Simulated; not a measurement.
B20 (FeSi-type) RuSi was calculated with r²SCANh (plane waves, PAW).

Run with plane-wave cutoff 520 eV, 6×6×6 k mesh, Fermi–Dirac smearing 0.01 eV, no spin polarisation, scalar-relativistic PAW data made under PBE.

Cell (measured lattice):

Space group P2₁3 (No. 198); a = b = c = 4.706 Å, α = β = γ = 90.00°

```
atom  site  symmetry       x       y       z
----  ----  --------  ------  ------  ------
Si      4a       .3.  0.8379  0.8379  0.8379
Ru      4a       .3.  0.1301  0.1301  0.1301
```

Problem. Give the computed band gap, smallest direct gap on the k points sampled and Γ–Γ gap.

Solution. 
* **band gap**: 0.72 eV
* **smallest direct gap on the k points sampled**: 0.83 eV
* **Γ–Γ gap**: 2.20 eV

Measured, for comparison: band gap 0.28 ± 0.03 eV (temperature not stated, not corrected to a static lattice, resistivity; middle of the range; as tabulated in Tomczak (2018), arXiv:1802.07220).

Note: cell and atoms aren't relaxed at this level (largest force component 0.09 eV/Å, pressure -3.4 GPa).

Spin–orbit coupling is not included.

Computing time: around 7 core-minutes (rough).

The program is a code for electronic structure.
